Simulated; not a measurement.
**Data sheet: SrVO3 (DFT)**

SrVO3:
```xyz
5
Lattice="3.8254 0.0000 0.0000 0.0000 3.8254 0.0000 0.0000 0.0000 3.8254" Properties=species:S:1:pos:R:3 pbc="T T T"
Sr     0.0000     0.0000     0.0000
V      1.9127     1.9127     1.9127
O      0.0000     1.9127     1.9127
O      1.9127     1.9127     0.0000
O      1.9127     0.0000     1.9127
```
Starting moments (μB, in the order of the atoms Sr V O O O): 0.0 1.2 -0.1 -0.1 -0.1.

Space group Pm-3m (No. 221), cubic perovskite; conventional cell a = 3.8254 Å, b = 3.8254 Å, c = 3.8254 Å, α = 90.00°, β = 90.00°, γ = 90.00°.

Method: HSE06 (plane waves, PAW). Structure relaxed to zero pressure with the same functional. Other levels are named where they apply.

Cell and energy:

- Volume per atom: 11.20 Å³
- Density: 5.53 g/cm³

Electronic structure:

- Electronic character = metallic (no gap)

Magnetism:

* **Magnetic order**: ferromagnetic
* **Net moment**: 0.20 μB per atom

Mechanics:

* **Bulk modulus (Birch–Murnaghan fit)**: 2010 kbar
* **Pressure derivative B′**: 4.4

Charges:

- Bader charges = Sr +1.64, V +2.23, O -1.29 e

Measured values beside these (the calculation is for a static lattice, so differences also hold thermal and zero-point effects unless the basis says static lattice):

```tsv
quantity	measured	HSE06	basis and source
a (Å)	3.842	3.825	temperature not stated; as given in Samuel D. Marks, Lin Lin, Peng Zuo et al., Physical Review Materials (2021), arXiv:2103.05797
```

The cell was relaxed with HSE06 under the symmetry of its start. Spin order of the final state: ferromagnetic, chosen from 3 collinear starts compared on coarse meshes with r²SCAN (ties went to the first, and starts can fall back to one state), not a proven ground state; real SrVO3 is a paramagnetic metal. Other orbital occupations within this spin state were not tried. The hybrid run found no gap, on a coarse k-mesh. Scalar-relativistic: spin–orbit coupling is off unless named, which matters more the heavier the elements.

Potentials: the later of the program's two PAW sets.
